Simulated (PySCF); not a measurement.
# LiF: the SCF solver's settings

Aim: find out which solver settings change the answer for LiF.

Computed with PySCF 2.14.0. Level: method and basis as typed in the scripts.

## (1) The starting structure

LiF: 2 atoms, charge 0, spin multiplicity 1.

Bond lengths: Li1–F2 2.032 Å.

## (2) The run that the others are compared with

input.py reads:

```python
from pyscf import gto, dft

mol = gto.M(
    atom='Li 0 0 0; F 0 0 2.032',
    basis='cc-pvtz',
    charge=0,
    spin=0,
    verbose=4,
)
mf = dft.RKS(mol, xc='x3lyp')
mf.kernel()
mf.analyze()
print('orbital energies (hartree):', mf.mo_energy[..., max(0, mol.nelec[1]-3):mol.nelec[0]+3].round(4))
```

Command:

```sh
$ OMP_NUM_THREADS=1 python input.py
```

The log of this run is left out.

In short: E(SCF) = -107.402083 Eh, 9 cycles, μ = 7.89 D.

The bond length is a typed value, not an optimised one.

## (3) Point-group symmetry on

Variant 1 changes point-group symmetry: off → on.

Changes to input.py since step 2:

```diff
@@ -7,2 +7,3 @@
     spin=0,
+    symmetry=True,
     verbose=4,
```

Command:

```sh
$ OMP_NUM_THREADS=1 python input.py
```

Output:

```text
PySCF version 2.14.0

[INPUT] verbose = 4
[INPUT] num. atoms = 2
[INPUT] num. electrons = 12
[INPUT] charge = 0
[INPUT] spin (= nelec alpha-beta = 2S) = 0
[INPUT] symmetry True subgroup None
[INPUT] Mole.unit = angstrom
[INPUT] Symbol           X                Y                Z      unit          X                Y                Z       unit  Magmom
[INPUT]  1 Li     0.000000000000   0.000000000000   0.000000000000 AA    0.000000000000   0.000000000000   0.000000000000 Bohr   0.0
[INPUT]  2 F      0.000000000000   0.000000000000   2.032000000000 AA    0.000000000000   0.000000000000   3.839923485116 Bohr   0.0

nuclear repulsion = 7.03139010572835
point group symmetry = Coov
symmetry origin: [0.         0.         2.87994261]
symmetry axis x: [1. 0. 0.]
symmetry axis y: [0. 1. 0.]
symmetry axis z: [0. 0. 1.]
num. orbitals of irrep A1 = 20
num. orbitals of irrep E1x = 12
num. orbitals of irrep E1y = 12
num. orbitals of irrep E2x = 6
num. orbitals of irrep E2y = 6
num. orbitals of irrep E3x = 2
num. orbitals of irrep E3y = 2
number of shells = 18
number of NR pGTOs = 85
number of NR cGTOs = 60
basis = cc-pvtz
ecp = {}

******** <class 'pyscf.dft.rks_symm.SymAdaptedRKS'> ********
method = SymAdaptedRKS
initial guess = minao
damping factor = 0
level_shift factor = 0
DIIS = <class 'pyscf.scf.diis.CDIIS'>
diis_start_cycle = 1
diis_space = 8
diis_damp = 0
SCF conv_tol = 1e-09
SCF conv_tol_grad = None
SCF max_cycles = 50
direct_scf = True
direct_scf_tol = 1e-13
XC library pyscf.dft.libxc version 7.0.0
    S. Lehtola, C. Steigemann, M. J.T. Oliveira, and M. A.L. Marques.,  SoftwareX 7, 1–5 (2018)
XC functionals = x3lyp
    X. Xu and W. A. Goddard.,  Proc. Natl. Acad. Sci. U. S. A. 101, 2673 (2004)
radial grids:
    Treutler-Ahlrichs [JCP 102, 346 (1995); DOI:10.1063/1.469408] (M4) radial grids

becke partition: Becke, JCP 88, 2547 (1988); DOI:10.1063/1.454033
pruning grids: <function nwchem_prune>
grids dens level: 3
symmetrized grids: True
atomic radii adjust function: <function treutler_atomic_radii_adjust>
small_rho_cutoff = 0
Freeze 0 electrons in irreps []
    12 free electrons in irreps A1 E1x E1y E2x E2y E3x E3y
Set gradient conv threshold to 3.16228e-05
Initial guess from minao.
tot grids = 27984
init E= -107.170925271978
HOMO (E1y) = -0.49697874600991  LUMO (A1) = -0.0911686474925801  gap/eV = 11.04266
cycle= 1 E= -107.279753754568  delta_E= -0.109  |g|= 0.813  |ddm|= 0.781
HOMO (E1y) = -0.0304460557156348  LUMO (A1) = -0.0286838972407892  gap/eV = 0.04795
cycle= 2 E= -102.104787192267  delta_E= 5.17  |g|= 4.38  |ddm|= 2.08
HOMO (E1y) = -0.254276264505924  LUMO (A1) = -0.0569354640930904  gap/eV = 5.36992
cycle= 3 E= -107.394996938989  delta_E= -5.29  |g|= 0.261  |ddm|= 1.92
HOMO (E1y) = -0.219427517925255  LUMO (A1) = -0.0651409570148136  gap/eV = 4.19835
cycle= 4 E= -107.400304092377  delta_E= -0.00531  |g|= 0.104  |ddm|=  0.1
HOMO (E1y) = -0.236120430074356  LUMO (A1) = -0.0654143149912247  gap/eV = 4.64515
cycle= 5 E= -107.402018992842  delta_E= -0.00171  |g|= 0.0202  |ddm|= 0.0395
HOMO (E1y) = -0.239937862540879  LUMO (A1) = -0.0655809421841766  gap/eV = 4.74449
cycle= 6 E= -107.402082452822  delta_E= -6.35e-05  |g|= 0.00212  |ddm|= 0.008
HOMO (E1y) = -0.240244164367342  LUMO (A1) = -0.0655342053395547  gap/eV = 4.75410
cycle= 7 E= -107.40208317104  delta_E= -7.18e-07  |g|= 0.000134  |ddm|= 0.00101
HOMO (E1y) = -0.24025048961613  LUMO (A1) = -0.0655189649533519  gap/eV = 4.75469
cycle= 8 E= -107.402083174515  delta_E= -3.47e-09  |g|= 2.36e-05  |ddm|= 0.000105
HOMO (E1y) = -0.240243802888717  LUMO (A1) = -0.0655162773408708  gap/eV = 4.75458
cycle= 9 E= -107.402083174623  delta_E= -1.08e-10  |g|= 5.96e-07  |ddm|= 1.55e-05
HOMO (E1y) = -0.240243629990136  LUMO (A1) = -0.065515780048063  gap/eV = 4.75459
Extra cycle  E= -107.402083174624  delta_E= -6.39e-13  |g|= 1.47e-07  |ddm|= 2e-06
converged SCF energy = -107.402083174624
**** SCF Summaries ****
Total Energy =                        -107.402083174623783
Nuclear Repulsion Energy =               7.031390105728347
One-electron Energy =                 -165.313075274046469
Two-electron Energy =                   50.879601993694330
Two-electron Coulomb Energy =           63.224645497642520
DFT Exchange-Correlation Energy =      -12.345043503948190
HOMO-LUMO gap [eV] =                     4.754586973218382
Wave-function symmetry id = 0
occupancy for each irrep:     A1  E1x  E1y  E2x  E2y  E3x  E3y
                               4    1    1    0    0    0    0
**** MO energy ****
MO #1 (A1 #1), energy= -24.5227729417017 occ= 2
MO #2 (A1 #2), energy= -2.05930761943009 occ= 2
MO #3 (A1 #3), energy= -0.961285560539229 occ= 2
MO #4 (A1 #4), energy= -0.2562506720637 occ= 2
MO #5 (E1x #1), energy= -0.240243629990136 occ= 2
MO #6 (E1y #1), energy= -0.240243629990136 occ= 2
MO #7 (A1 #5), energy= -0.065515780048063 occ= 0
MO #8 (E1x #2), energy= -0.00187294571450849 occ= 0
MO #9 (E1y #2), energy= -0.00187294571450849 occ= 0
MO #10 (A1 #6), energy= 0.0285005192107484 occ= 0
MO #11 (A1 #7), energy= 0.0649950201589995 occ= 0
MO #12 (E1x #3), energy= 0.0681905920176875 occ= 0
MO #13 (E1y #3), energy= 0.0681905920176875 occ= 0
MO #14 (A1 #8), energy= 0.131455300152659 occ= 0
MO #15 (E2x #1), energy= 0.164149786367832 occ= 0
MO #16 (E2y #1), energy= 0.164149786367832 occ= 0
MO #17 (E1x #4), energy= 0.195890405552784 occ= 0
MO #18 (E1y #4), energy= 0.195890405552784 occ= 0
MO #19 (A1 #9), energy= 0.243467585750883 occ= 0
MO #20 (E1x #5), energy= 0.313517921846522 occ= 0
MO #21 (E1y #5), energy= 0.313517921846522 occ= 0
MO #22 (A1 #10), energy= 0.337848605725537 occ= 0
MO #23 (E1x #6), energy= 0.608608430077519 occ= 0
MO #24 (E1y #6), energy= 0.608608430077519 occ= 0
MO #25 (E2x #2), energy= 0.609517037192282 occ= 0
MO #26 (E2y #2), energy= 0.609517037192282 occ= 0
MO #27 (A1 #11), energy= 0.638788965502645 occ= 0
MO #28 (E3x #1), energy= 0.653108830643828 occ= 0
MO #29 (E3y #1), energy= 0.653108830643828 occ= 0
MO #30 (E2x #3), energy= 0.656954721426143 occ= 0
MO #31 (E2y #3), energy= 0.656954721426143 occ= 0
MO #32 (E1x #7), energy= 0.724996747587801 occ= 0
MO #33 (E1y #7), energy= 0.724996747587801 occ= 0
MO #34 (A1 #12), energy= 0.777481605878386 occ= 0
MO #35 (E1x #8), energy= 1.05109680069616 occ= 0
MO #36 (E1y #8), energy= 1.05109680069616 occ= 0
MO #37 (A1 #13), energy= 1.0754976699288 occ= 0
MO #38 (A1 #14), energy= 1.73182763289852 occ= 0
MO #39 (E2x #4), energy= 2.16501649988282 occ= 0
MO #40 (E2y #4), energy= 2.16501649988282 occ= 0
MO #41 (E1x #9), energy= 2.31544441971205 occ= 0
MO #42 (E1y #9), energy= 2.31544441971205 occ= 0
MO #43 (A1 #15), energy= 2.31840488295136 occ= 0
MO #44 (A1 #16), energy= 2.40155183453891 occ= 0
MO #45 (E1x #10), energy= 4.81482283677436 occ= 0
MO #46 (E1y #10), energy= 4.81482283677436 occ= 0
MO #47 (A1 #17), energy= 4.84913897873365 occ= 0
MO #48 (A1 #18), energy= 7.05810084543113 occ= 0
MO #49 (E2x #5), energy= 7.06258753663938 occ= 0
MO #50 (E2y #5), energy= 7.06258753663938 occ= 0
MO #51 (E3x #2), energy= 7.0634549721297 occ= 0
MO #52 (E3y #2), energy= 7.0634549721297 occ= 0
MO #53 (E1x #11), energy= 7.064023192936 occ= 0
MO #54 (E1y #11), energy= 7.064023192936 occ= 0
MO #55 (E2x #6), energy= 8.45535894054287 occ= 0
MO #56 (E2y #6), energy= 8.45535894054287 occ= 0
MO #57 (A1 #19), energy= 8.53046348969355 occ= 0
MO #58 (E1x #12), energy= 8.54906998536489 occ= 0
MO #59 (E1y #12), energy= 8.54906998536489 occ= 0
MO #60 (A1 #20), energy= 10.5274025499015 occ= 0
 ** Mulliken pop on meta-lowdin orthogonal AOs  **
 ** Mulliken pop  **
pop of  0 Li 1s           1.99906
pop of  0 Li 2s           0.08551
pop of  0 Li 3s           0.00477
pop of  0 Li 4s           0.00373
pop of  0 Li 2px          0.02829
pop of  0 Li 2py          0.02829
pop of  0 Li 2pz          0.00634
pop of  0 Li 3px          0.00072
pop of  0 Li 3py          0.00072
pop of  0 Li 3pz          0.01240
pop of  0 Li 4px          0.00068
pop of  0 Li 4py          0.00068
pop of  0 Li 4pz          0.00169
pop of  0 Li 3dxy         0.00000
pop of  0 Li 3dyz         0.00921
pop of  0 Li 3dz^2        0.00192
pop of  0 Li 3dxz         0.00921
pop of  0 Li 3dx2-y2      0.00000
pop of  0 Li 4dxy         0.00000
pop of  0 Li 4dyz         0.00009
pop of  0 Li 4dz^2        0.00014
pop of  0 Li 4dxz         0.00009
pop of  0 Li 4dx2-y2      0.00000
pop of  0 Li 4f-3         0.00000
pop of  0 Li 4f-2         0.00000
pop of  0 Li 4f-1         0.00021
pop of  0 Li 4f+0         0.00036
pop of  0 Li 4f+1         0.00021
pop of  0 Li 4f+2         0.00000
pop of  0 Li 4f+3         0.00000
pop of  1 F 1s            1.99996
pop of  1 F 2s            1.96528
pop of  1 F 3s            0.00142
pop of  1 F 4s            0.00014
pop of  1 F 2px           1.95419
pop of  1 F 2py           1.95419
pop of  1 F 2pz           1.90937
pop of  1 F 3px           0.00623
pop of  1 F 3py           0.00623
pop of  1 F 3pz           0.00712
pop of  1 F 4px           0.00005
pop of  1 F 4py           0.00005
pop of  1 F 4pz           0.00011
pop of  1 F 3dxy          0.00000
pop of  1 F 3dyz          0.00026
pop of  1 F 3dz^2         0.00052
pop of  1 F 3dxz          0.00026
pop of  1 F 3dx2-y2       0.00000
pop of  1 F 4dxy          0.00000
pop of  1 F 4dyz          0.00006
pop of  1 F 4dz^2         0.00013
pop of  1 F 4dxz          0.00006
pop of  1 F 4dx2-y2       0.00000
pop of  1 F 4f-3          0.00000
pop of  1 F 4f-2          0.00000
pop of  1 F 4f-1          0.00000
pop of  1 F 4f+0          0.00001
pop of  1 F 4f+1          0.00000
pop of  1 F 4f+2          0.00000
pop of  1 F 4f+3          0.00000
 ** Mulliken atomic charges  **
charge of    0Li =      0.80564
charge of    1F =     -0.80564
Dipole moment(X, Y, Z, Debye):  0.00000,  0.00000, -7.88907
orbital energies (hartree): [-0.2563 -0.2402 -0.2402 -0.0655 -0.0019 -0.0019]
```

It took 2.5 s on 1 thread of Intel Xeon Platinum 8488C, shared host; peak memory 0.18 GiB.

This run: E(SCF) = -107.402083 Eh (no change), 9 cycles, μ = 7.89 D.

## (4) Damping 0.5

Variant 2 changes damping: none → 0.5.

Changes to input.py since step 2:

```diff
@@ -10,2 +10,4 @@
 mf = dft.RKS(mol, xc='x3lyp')
+mf.damp = 0.5
+mf.diis_start_cycle = 8
 mf.kernel()
```

Command:

```sh
$ OMP_NUM_THREADS=1 python input.py
```

Output:

```text
[... 7 set-up lines left out, the same as in an earlier log ...]
[INPUT] symmetry False subgroup None
[... 12 set-up lines left out, the same as in an earlier log ...]
******** <class 'pyscf.dft.rks.RKS'> ********
method = RKS
[... 1 set-up line left out, the same as in an earlier log ...]
damping factor = 0.5
[... 2 set-up lines left out, the same as in an earlier log ...]
diis_start_cycle = 8
[... 17 set-up lines left out, the same as in an earlier log ...]
symmetrized grids: False
[... 5 set-up lines left out, the same as in an earlier log ...]
init E= -107.170925271978
  HOMO = -0.496978746011455  LUMO = -0.0911686474925748  gap/eV = 11.04266
cycle= 1 E= -107.279753754551  delta_E= -0.109  |g|= 0.813  |ddm|= 0.781
  HOMO = -0.236907760786278  LUMO = -0.0751826351562883  gap/eV = 4.40076
cycle= 2 E= -107.387509608354  delta_E= -0.108  |g|= 0.366  |ddm|= 0.504
  HOMO = -0.275297470402362  LUMO = -0.0707648119649775  gap/eV = 5.56562
cycle= 3 E= -107.398596343331  delta_E= -0.0111  |g|= 0.118  |ddm|= 0.156
  HOMO = -0.235129045542868  LUMO = -0.068017545711653  gap/eV = 4.54734
cycle= 4 E= -107.401234783846  delta_E= -0.00264  |g|= 0.0856  |ddm|= 0.103
  HOMO = -0.246942286623782  LUMO = -0.0668261980668774  gap/eV = 4.90121
cycle= 5 E= -107.401851850672  delta_E= -0.000617  |g|= 0.0322  |ddm|= 0.0402
  HOMO = -0.237691414016163  LUMO = -0.066148790081801  gap/eV = 4.66791
cycle= 6 E= -107.402019770603  delta_E= -0.000168  |g|= 0.0224  |ddm|= 0.0267
  HOMO = -0.241627053530541  LUMO = -0.0658377464718995  gap/eV = 4.78347
cycle= 7 E= -107.402065256234  delta_E= -4.55e-05  |g|= 0.00958  |ddm|= 0.0117
  HOMO = -0.236956757347004  LUMO = -0.065500134455414  gap/eV = 4.66557
cycle= 8 E= -107.402010997711  delta_E= 5.43e-05  |g|= 0.0218  |ddm|= 0.0147
  HOMO = -0.246702527452864  LUMO = -0.065528864557038  gap/eV = 4.92999
cycle= 9 E= -107.401778963325  delta_E= 0.000232  |g|= 0.0451  |ddm|= 0.0279
  HOMO = -0.240310688474276  LUMO = -0.0655134810094093  gap/eV = 4.75647
cycle= 10 E= -107.402083155129  delta_E= -0.000304  |g|= 0.000326  |ddm|= 0.0185
  HOMO = -0.240240481654684  LUMO = -0.0655158752016671  gap/eV = 4.75450
cycle= 11 E= -107.402083174577  delta_E= -1.94e-08  |g|= 1.7e-05  |ddm|= 0.000174
  HOMO = -0.240243121718048  LUMO = -0.06551568881547  gap/eV = 4.75458
cycle= 12 E= -107.402083174624  delta_E= -4.64e-11  |g|= 2.11e-06  |ddm|= 9.91e-06
  HOMO = -0.240244144803164  LUMO = -0.065515704196379  gap/eV = 4.75460
Extra cycle  E= -107.402083174622  delta_E= 1.61e-12  |g|= 3.99e-06  |ddm|= 3.12e-06
converged SCF energy = -107.402083174622
**** SCF Summaries ****
Total Energy =                        -107.402083174622163
Nuclear Repulsion Energy =               7.031390105728347
One-electron Energy =                 -165.313089400149579
Two-electron Energy =                   50.879616119799067
Two-electron Coulomb Energy =           63.224661644443906
DFT Exchange-Correlation Energy =      -12.345045524644842
HOMO-LUMO gap [eV] =                     4.754603046023878
**** MO energy ****
MO #1   energy= -24.5227743036062  occ= 2
MO #2   energy= -2.05930766542084  occ= 2
MO #3   energy= -0.961286134656694 occ= 2
MO #4   energy= -0.256251163573562 occ= 2
MO #5   energy= -0.240244144803191 occ= 2
MO #6   energy= -0.240244144803164 occ= 2
MO #7   energy= -0.065515704196379 occ= 0
MO #8   energy= -0.00187290370178852 occ= 0
MO #9   energy= -0.00187290370177366 occ= 0
MO #10  energy= 0.0285004727971749 occ= 0
MO #11  energy= 0.0649950555237327 occ= 0
MO #12  energy= 0.0681906161195217 occ= 0
MO #13  energy= 0.0681906161195315 occ= 0
MO #14  energy= 0.131455211510234  occ= 0
MO #15  energy= 0.164149849077225  occ= 0
MO #16  energy= 0.164155241445304  occ= 0
MO #17  energy= 0.195890460131485  occ= 0
MO #18  energy= 0.195890460131497  occ= 0
MO #19  energy= 0.243467505880902  occ= 0
MO #20  energy= 0.313517929157347  occ= 0
MO #21  energy= 0.313517929157355  occ= 0
MO #22  energy= 0.337848512479816  occ= 0
MO #23  energy= 0.608608468122766  occ= 0
MO #24  energy= 0.60860846812277   occ= 0
MO #25  energy= 0.609517084400598  occ= 0
MO #26  energy= 0.609519096750395  occ= 0
MO #27  energy= 0.638788893575162  occ= 0
MO #28  energy= 0.653108868121194  occ= 0
MO #29  energy= 0.653108868121199  occ= 0
MO #30  energy= 0.656954807949781  occ= 0
MO #31  energy= 0.656955903654679  occ= 0
MO #32  energy= 0.724996765501274  occ= 0
MO #33  energy= 0.724996765501293  occ= 0
MO #34  energy= 0.777481518781743  occ= 0
MO #35  energy= 1.05109658705385   occ= 0
MO #36  energy= 1.05109658705387   occ= 0
MO #37  energy= 1.07549744770737   occ= 0
MO #38  energy= 1.7318273229538    occ= 0
MO #39  energy= 2.1650161467319    occ= 0
MO #40  energy= 2.16504398070144   occ= 0
MO #41  energy= 2.31544409773918   occ= 0
MO #42  energy= 2.3154440977392    occ= 0
MO #43  energy= 2.31840475751378   occ= 0
MO #44  energy= 2.40155161078289   occ= 0
MO #45  energy= 4.81482212152246   occ= 0
MO #46  energy= 4.81482212152246   occ= 0
MO #47  energy= 4.84913829030913   occ= 0
MO #48  energy= 7.0581003291073    occ= 0
MO #49  energy= 7.06258700438403   occ= 0
MO #50  energy= 7.06311423165791   occ= 0
MO #51  energy= 7.06336924062305   occ= 0
MO #52  energy= 7.06336924062307   occ= 0
MO #53  energy= 7.06410788943639   occ= 0
MO #54  energy= 7.06410788943642   occ= 0
MO #55  energy= 8.45522517460393   occ= 0
MO #56  energy= 8.45535816214456   occ= 0
MO #57  energy= 8.53046274209029   occ= 0
MO #58  energy= 8.5490692637434    occ= 0
MO #59  energy= 8.5490692637434    occ= 0
MO #60  energy= 10.5274018023087   occ= 0
 ** Mulliken pop on meta-lowdin orthogonal AOs  **
 ** Mulliken pop  **
pop of  0 Li 1s           1.99906
pop of  0 Li 2s           0.08551
pop of  0 Li 3s           0.00477
pop of  0 Li 4s           0.00373
pop of  0 Li 2px          0.02829
pop of  0 Li 2py          0.02829
pop of  0 Li 2pz          0.00634
pop of  0 Li 3px          0.00072
pop of  0 Li 3py          0.00072
pop of  0 Li 3pz          0.01240
pop of  0 Li 4px          0.00068
pop of  0 Li 4py          0.00068
pop of  0 Li 4pz          0.00169
pop of  0 Li 3dxy         0.00000
pop of  0 Li 3dyz         0.00921
pop of  0 Li 3dz^2        0.00192
pop of  0 Li 3dxz         0.00921
pop of  0 Li 3dx2-y2      0.00000
pop of  0 Li 4dxy         0.00000
pop of  0 Li 4dyz         0.00009
pop of  0 Li 4dz^2        0.00014
pop of  0 Li 4dxz         0.00009
pop of  0 Li 4dx2-y2      0.00000
pop of  0 Li 4f-3         0.00000
pop of  0 Li 4f-2         0.00000
pop of  0 Li 4f-1         0.00021
pop of  0 Li 4f+0         0.00036
pop of  0 Li 4f+1         0.00021
pop of  0 Li 4f+2         0.00000
pop of  0 Li 4f+3         0.00000
pop of  1 F 1s            1.99996
pop of  1 F 2s            1.96528
pop of  1 F 3s            0.00142
pop of  1 F 4s            0.00014
pop of  1 F 2px           1.95419
pop of  1 F 2py           1.95419
pop of  1 F 2pz           1.90937
pop of  1 F 3px           0.00623
pop of  1 F 3py           0.00623
pop of  1 F 3pz           0.00712
pop of  1 F 4px           0.00005
pop of  1 F 4py           0.00005
pop of  1 F 4pz           0.00011
pop of  1 F 3dxy          0.00000
pop of  1 F 3dyz          0.00026
pop of  1 F 3dz^2         0.00052
pop of  1 F 3dxz          0.00026
pop of  1 F 3dx2-y2       0.00000
pop of  1 F 4dxy          0.00000
pop of  1 F 4dyz          0.00006
pop of  1 F 4dz^2         0.00013
pop of  1 F 4dxz          0.00006
pop of  1 F 4dx2-y2       0.00000
pop of  1 F 4f-3          0.00000
pop of  1 F 4f-2          0.00000
pop of  1 F 4f-1          0.00000
pop of  1 F 4f+0          0.00001
pop of  1 F 4f+1          0.00000
pop of  1 F 4f+2          0.00000
pop of  1 F 4f+3          0.00000
 ** Mulliken atomic charges  **
charge of    0Li =      0.80564
charge of    1F =     -0.80564
Dipole moment(X, Y, Z, Debye): -0.00000, -0.00000, -7.88907
orbital energies (hartree): [-0.2563 -0.2402 -0.2402 -0.0655 -0.0019 -0.0019]
```

Run time: 3.3 s. Hardware: 1 thread of Intel Xeon Platinum 8488C, shared host.

Outcome: E(SCF) = -107.402083 Eh (no change), 12 cycles, μ = 7.89 D.

The script also starts DIIS later, which adds to the count of cycles.

(Part 1 of 2 ends here.)
